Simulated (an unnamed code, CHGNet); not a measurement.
# Lattice constant a of fcc Rh: levels of theory against measurement

Reference value: 3.794 Å (measured, static lattice: zero-point anharmonic expansion removed; as tabulated in Mejia-Rodriguez and Trickey (2018), arXiv:1807.09216).

```tsv
level (code)	value (Å)
CHGNet-r²SCAN	3.806
LDA (unnamed code)	3.754
PBE (unnamed code)	3.830
PBE-D3(BJ) (unnamed code)	3.793
PBE0 (unnamed code)	___
```

### Question
Some entries are withheld; supply them.

### Answer

- PBE0 (unnamed code), value (Å): 3.781

Errors against the reference: CHGNet-r²SCAN +0.32 %, LDA -1.05 %, PBE +0.95 %, PBE-D3(BJ) -0.03 %, PBE0 -0.34 %.

Once the reference is moved by up to 0.10 % (a margin picked here for doubts on the reference and the settings) and values within 0.10 % count as equal, the nearest can be PBE-D3(BJ) (-0.03 %) or CHGNet-r²SCAN (+0.32 %). By the same margin the farthest can be LDA (-1.05 %) or PBE (+0.95 %). Within 0.5 %: CHGNet-r²SCAN, PBE-D3(BJ), PBE0.

The crystal itself was run without spin with LDA, PBE, PBE-D3(BJ), PBE0; a magnetic state was not tried in these runs. Cutoffs and k meshes differ between the levels. The unnamed code's density-functional and Hartree–Fock values are scalar-relativistic unless marked +SOC, with PAW data made under PBE.

Machine-learned potentials (CHGNet-r²SCAN) are trained on DFT data: a solid inside that data is no test of them.

Differences are worked out from the printed values.
